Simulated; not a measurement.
TiB2 in space group P6/mmm (No. 191; Ti on 1a, B on 2d), PBE in a plane-wave PAW code, all energies at zero smearing, with the estimated change up to a 700 eV cutoff added, with one set of potentials and settings (totals compare only within such a set). Cell of 3 atoms (1 Ti, 2 B): -2814.699 eV.

```tsv
element	reference phase	E (eV/atom)
Ti	P6/mmm, 3 atoms in the cell	-2499.6739
B	R-3m, 12 atoms in the cell	-155.9161
```

Formation energy per atom, worked out: (-2814.699 − 1×(-2499.6739) − 2×(-155.9161))/3 = -1.064 eV/atom (-103 kJ per mol of atoms), at 0 K, without zero-point energy or fitted corrections.

Measured, for comparison: ΔH_f (eV/atom) -1.09 [room temperature; 298 K; as given in Amanda Wang, Ryan Kingsbury, Matthew McDermott et al., Scientific Reports (2021), doi:10.1038/s41598-021-94550-5] against -1.06. The calculation is for a static lattice.

Symmetry was held in the PBE relaxation. The run is not spin-polarised. The references are the lowest solids computed at this level, not always the standard phases.

Potentials: the later of the program's two PAW sets.
